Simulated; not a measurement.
Task: Ta (bcc (W type), Im-3m) is relaxed with r²SCAN in a plane-wave PAW code. What lattice parameters of the conventional cell result?

Result: a = 3.305 Å.

Measured, for comparison: a (Å) 3.299 [static lattice; 0 K; as given in Daniel Mejia-Rodriguez, S. B. Trickey, Physical review. B. (2018), arXiv:1807.09216] against 3.305. The calculation is for a static lattice.

The r²SCAN relaxation kept the symmetry of its start. No spin polarisation was allowed. Scalar-relativistic: spin–orbit coupling is off unless named, which matters more the heavier the elements.

Potentials: the earlier of the program's two PAW sets. The files were generated under PBE; for other functionals the program regenerates the frozen cores, and for LDA and PBEsol the local potential too.
